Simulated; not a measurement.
# PH (triplet): trial inputs and their diagnosis at distance P1–H2 = 1.937 Å

2 inputs are run for PH (triplet) as typed; the log has to tell whether the result can be used and what must change.

Program: an electronic-structure code, Gaussian basis. Level of theory: the settings change from run to run. These are calculated values, not measurements.

19 further runs of the same task are left out: 1 for a known fault of the program, 16 that didn't finish, 2 set aside as unsound or not needed.

## (1) The system

The geometry derives from a PBE0/def2-TZVP stationary point (not a proven minimum). One bond is set to the value named and the two fragments are kept rigid.

2 atoms, charge 0, spin multiplicity 3.

Atoms are counted from 1 here; the program's logs count them from 0.

No contacts short enough for the rule that draws bonds.

## (2) Attempt 1

Contents of in.yaml:

```yaml
crystal:
  periodic: [false, false, false]
  atoms:
    - {symbol: P, position_ang: [0.000000, 0.000000, 0.000000]}
    - {symbol: H, position_ang: [0.000000, 0.000000, 1.937000]}
basis:
  gaussian: {orbitals: 6-31G, point_charges: [{charge: -0.50, position_ang: [4.104, -0.298, 0.142]}]}
magnetization: {spin_polarized: false, initial_magnetization: 2}
correlation: {method: fic_mrcisd_q, electrons: outside_noble_gas, active_space: {window: {electrons: 12, orbitals: 14}}}
```

Command:

```
dft run in.yaml --threads 1 --pin off --events-out ev --progress --plain --max-ram 2393MiB
```

Log:

```text
Functional definition: HF
  name "HF"
  cite "Fock, Z. Phys. 61, 126 (1930) doi:10.1007/BF01340294"
  parent pbe
  exchange = exact_x
  correlation = 0
172 factors; integrals over basis functions are off by at most 3.0e-4 eV
mean field evaluation 1: about -9284.2337 eV, gradient 4.2e0 eV
mean field evaluation 2: about -9284.2336 eV, gradient 4.2e0 eV
mean field evaluation 4: about -9284.4572 eV, gradient 3.5e-1 eV
mean field evaluation 8: about -9284.4594 eV, gradient 3.4e-6 eV
mean field -9284.45942848 eV, -341.1975907639 hartree, gradient 4.0e-7 eV, S^2 2.000000; 0 other end points of the search recorded, 0 dependent functions left out
reference -9284.45942848 eV, -341.1975907639 hartree; 9, 7 occupied and 6, 8 virtual orbitals, 172 factors
Error: 12 electrons in 14 orbitals form no window around the highest filled level of the reference
```

It took 0.21 s on 1 thread of Intel Xeon at 2.50GHz, shared host.

What is wrong: The run stopped with an error. The active window can't be built from these electrons and orbitals. To mend it, choose counts that fit the spin, the electrons and the basis.

## (3) Attempt 2

Contents of in.yaml:

```yaml
crystal:
  periodic: [false, false, false]
  atoms:
    - {symbol: P, position_ang: [0.000000, 0.000000, 0.000000]}
    - {symbol: H, position_ang: [0.000000, 0.000000, 1.025060]}
basis:
  gaussian: {orbitals: aug-cc-pVDZ, point_charges: [{charge: -0.50, position_ang: [4.729, -0.041, 0.739]}]}
magnetization: {spin_polarized: false, initial_magnetization: 2}
correlation: {method: fic_mrcisd_q, electrons: outside_noble_gas, active_space: {window: {electrons: 2, orbitals: 4}, states: [{multiplicity: 3, weights: [0.5, 1, 1, 0.5]}]}}
```

Same command.

Log, cut to the lines that bear on the results:

```text
Functional definition: HF
  name "HF"
  cite "Fock, Z. Phys. 61, 126 (1930) doi:10.1007/BF01340294"
  parent pbe
[...]
580 factors; integrals over basis functions are off by at most 2.1e-7 eV
[...]
mean field -9283.22526746 eV, -341.1522361829 hartree, gradient 1.6e-6 eV, S^2 2.000000; 0 other end points of the search recorded, 0 dependent functions left out
reference -9283.22526746 eV, -341.1522361829 hartree; 9, 7 occupied and 27, 29 virtual orbitals, 580 factors
state -9282.86598405 eV, -341.1390327612 hartree
state -9276.95371262 eV, -340.9217607936 hartree
state -9276.89865626 eV, -340.9197375098 hartree
state -9275.76019832 eV, -340.8778999521 hartree
contracted CI cycle   1: correlation 0.00000000 eV, 0.0000000000 hartree, residual 1.34e1 eV
contracted CI cycle   2: correlation -3.23560598 eV, -0.1189063264 hartree, residual 1.80e0 eV
[...]
contracted CI cycle  17: correlation -2.88005684 eV, -0.1058401367 hartree, residual 3.91e-3 eV
contracted CI cycle  18: correlation -2.88005731 eV, -0.1058401541 hartree, residual 1.41e-3 eV
contracted CI cycle  19: correlation -2.88005739 eV, -0.1058401571 hartree, residual 6.68e-4 eV
contracted CI cycle  20: correlation -2.88005741 eV, -0.1058401578 hartree, residual 3.80e-4 eV
contracted CI cycle  21: correlation -2.88005742 eV, -0.1058401581 hartree, residual 4.23e-4 eV
contracted CI cycle  22: correlation -2.88005736 eV, -0.1058401557 hartree, residual 2.24e-3 eV
contracted CI cycle  23: correlation -2.88005740 eV, -0.1058401574 hartree, residual 2.69e-4 eV
contracted CI cycle  24: correlation -2.88005741 eV, -0.1058401575 hartree, residual 9.46e-5 eV
contracted CI cycle  25: correlation -2.88005741 eV, -0.1058401575 hartree, residual 3.85e-5 eV
state -9275.76019832 eV, -340.8778999521 hartree; corrected -9278.91239899 eV, -340.9937411903 hartree
Total energy: -9280.88606119 eV, -341.0662719381 hartree
```

Wall time 4 s (1 thread of Intel Xeon at 2.50GHz, shared host).

**Diagnosis.** The run converged, which proves nothing about the input. The coordinates are scaled by the bohr-ångström factor. The shortest distance is 1.03 Å, against 1.94 Å in the geometry of step 1. Its energy belongs to another geometry. Fix: restore the coordinates in ångström.

## (4) Summary

```
attempt                      level                ended                                                               cause    time
      1      MRCISD+Q(12,14)/6-31G  stopped by an error  the active window can't be built from these electrons and orbitals  0.21 s
      2  MRCISD+Q(2,4)/aug-cc-pVDZ            converged              the coordinates are scaled by the bohr-ångström factor     4 s
```

1 stopped by an error, 1 converged. The input that converges on a wrong geometry or spin is the dangerous one: no error points at it, so geometry and ⟨S²⟩ have to be checked.
